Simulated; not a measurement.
```yaml
crystal:
  periodic: [false, false, false]
  atoms:
    - {symbol: B, position_ang: [0.000137, -0.003773, -0.003431]}
    - {symbol: P, position_ang: [-0.587383, -1.118663, 1.206958]}
    - {symbol: P, position_ang: [0.587236, 1.122425, -1.203527]}
basis:
  gaussian: {orbitals: def2-TZVPD, initial_orbitals: start.molden}
total_charge: -1
hamiltonian: {xc: pbe}
correlation: {method: rpa}
scf: {omitted_lower_state_checks: [starts]}
```

The file start.molden holds the orbitals of an earlier run on this structure, at another level or in another basis.

```sh
$ dft run in.yaml --threads 4 --pin off --events-out ev --progress --plain --max-ram 3916MiB
```

Shortened log:

```
Functional definition: PBE
  name "PBE"
  cite "Perdew, Burke & Ernzerhof, Phys. Rev. Lett. 77, 3865 (1996) doi:10.1103/PhysRevLett.77.3865"
  parent pbe
  parameter kappa = 0.804
  parameter beta = 0.06672455060314922
  exchange = pbe_x(kappa = kappa, mu = beta*pi^2/3)
  correlation = pbe_c(beta = beta)
these checks for a lower state are left out or cut short: starts
749 factors; integrals over basis functions are off by at most 7.0e-4 eV
mean field evaluation 1: about -19243.9383 eV, gradient 9.8e0 eV
mean field evaluation 2: about -19244.0100 eV, gradient 1.2e-1 eV
mean field evaluation 4: about -19244.0106 eV, gradient 2.2e-4 eV
mean field evaluation 8: about -19244.0106 eV, gradient 5.7e-6 eV
mean field evaluation 16: about -19244.0106 eV, gradient 2.0e-9 eV
mean field -19244.01061408 eV, -707.2043460084 hartree, gradient 3.1e-10 eV, S^2 0.000000; 0 other end points of the search recorded, 0 dependent functions left out; unrestricted orbitals would lower it
mean field evaluation 32: about -19215.8673 eV, gradient 1.1e-2 eV
11 core orbitals not correlated: weight in the atoms' cores, before any rotation towards them, 1.000 or more for the frozen orbitals, at most 0.000 for the correlated occupied ones
reference -19213.61010591 eV, -706.0871479395 hartree; 7, 7 occupied and 105, 105 virtual orbitals, 749 factors
Error: the energy between an occupied orbital and the lowest state that it is excited into in its spin channel is -0.4575 eV and must be positive: a state without a gap has no random-phase energy
```

Q: Can the result of this run be used?

A: No. The run stopped with an error. The reference has no gap: an occupied orbital lies above an empty one, and the correlation energy can't be formed.

The run behind this (3 atoms in its input) lasted 4.5 s of wall time on 4 threads of Arm Neoverse V1. The host was shared, so the time is rough. The program was a development build.
